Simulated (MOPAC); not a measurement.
Job for MOPAC: PM3 on P2, 2S+1 = 1, a point of a bond scan (R = 1.889 Å).

```
PM3 1SCF PRECISE CHARGE=0 THREADS=1
P2

P      0.00000000 1     0.00000000 1     0.00000000 1
P      0.00000000 1     0.00000000 1     1.88920200 1
```

Output:

```
*******************************************************************************
 **                                                                           **
 **                              MOPAC v23.2.5                                **
 **                                                                           **
 *******************************************************************************
 ** MOPAC's Digital Object Identifier: https://doi.org/10.5281/zenodo.6511958 **
 **                                                                           **
 ** Please cite the open-source release paper for use of this MOPAC version:  **
 ** J. E. Moussa and J. J. P. Stewart (2026)                                  **
 ** MOPAC: An open-source semiempirical molecular orbital program             **
 ** J. Open Source Softw., 11(119), 8025, https://doi.org/10.21105/joss.08025 **
 *******************************************************************************

                              PM3 CALCULATION RESULTS

 *******************************************************************************
 *  PM3        - The PM3 Hamiltonian to be used
 *
 *
 *
 *                 CHARGE ON SYSTEM = 0
 *
 *
 *
 *  PRECISE    - TIGHTER CRITERIA TO BE USED
 *  1SCF       - DO 1 SCF AND THEN STOP
 *  THREADS=1  - MULTI-THREADING NOT USED
 *  T=         - A TIME OF 172800.0 SECONDS REQUESTED
 *  DUMP=N     - RESTART FILE WRITTEN EVERY 7200.0 SECONDS REQUESTED
 *******************************************************************************
PM3 1SCF PRECISE CHARGE=0 THREADS=1
 P2

   ATOM   CHEMICAL          X               Y               Z
  NUMBER   SYMBOL      (ANGSTROMS)     (ANGSTROMS)     (ANGSTROMS)

     1       P          0.00000000  *   0.00000000  *   0.00000000  *
     2       P          0.00000000  *   0.00000000  *   1.88920200  *



          CARTESIAN COORDINATES

    NO.       ATOM           X           Y           Z

     1         P          0.0000      0.0000      0.0000
     2         P          0.0000      0.0000      1.8892

  P: (PM3): J. J. P. STEWART, J. COMP. CHEM. 10, 209 (1989).

           Empirical Formula: P2  =     2 atoms



      MOLECULAR POINT GROUP   :   D*h


      RHF CALCULATION, NO. OF DOUBLY OCCUPIED LEVELS = 5


 -------------------------------------------------------------------------------
 PM3 1SCF PRECISE CHARGE=0 THREADS=1
 P2



     1SCF WAS SPECIFIED, SO BFGS WAS NOT USED
     SCF FIELD WAS ACHIEVED


                              PM3 CALCULATION
                                                       MOPAC v23.2.5 Linux




          FINAL HEAT OF FORMATION =         37.76857 KCAL/MOL =     158.02372 KJ/MOL


          COSMO AREA              =         80.85 SQUARE ANGSTROMS
          COSMO VOLUME            =         64.50 CUBIC ANGSTROMS

          IONIZATION POTENTIAL    =          9.250327 EV
          HOMO LUMO ENERGIES (EV) =         -9.250 -2.445
          NO. OF FILLED LEVELS    =          5
          MOLECULAR WEIGHT        =         61.9475         POINT GROUP:  D*h

          MOLECULAR DIMENSIONS (Angstroms)

            Atom       Atom       Distance
            P     2    P     1     1.88920
            P     2    P     1     0.00000
            P     1    P     2     0.00000


          SCF CALCULATIONS        =          1





   ATOM   CHEMICAL          X               Y               Z
  NUMBER   SYMBOL      (ANGSTROMS)     (ANGSTROMS)     (ANGSTROMS)

     1       P          0.00000000  *   0.00000000  *   0.00000000  *
     2       P          0.00000000  *   0.00000000  *   1.88920200  *

                             CARTESIAN COORDINATES

   1    P        0.000000000     0.000000000     0.000000000
   2    P        0.000000000     0.000000000     1.889202000


           Empirical Formula: P2  =     2 atoms



      MOLECULAR POINT GROUP   :   D*h


                  EIGENVALUES
 -26.70012 -17.56123 -10.13018 -10.13018  -9.25033  -2.44504  -2.44504  -1.17447


              NET ATOMIC CHARGES AND DIPOLE CONTRIBUTIONS

  ATOM NO.   TYPE          CHARGE      No. of ELECS.   s-Pop       p-Pop
    1          P          -0.000000        5.0000     1.91290     3.08710
    2          P           0.000000        5.0000     1.91290     3.08710
 DIPOLE           X         Y         Z       TOTAL
 POINT-CHG.     0.000     0.000     0.000     0.000
 HYBRID         0.000     0.000    -0.000     0.000
 SUM            0.000     0.000     0.000     0.000


          ATOMIC ORBITAL ELECTRON POPULATIONS

     Atom    s        px        py        pz
    1  P   1.91290   1.00000   1.00000   1.08710
    2  P   1.91290   1.00000   1.00000   1.08710

 **********************
 *                    *
 * JOB ENDED NORMALLY *
 *                    *
 **********************




 == MOPAC DONE ==
```

The run finished.

Cost: roughly 0.04 core-seconds.
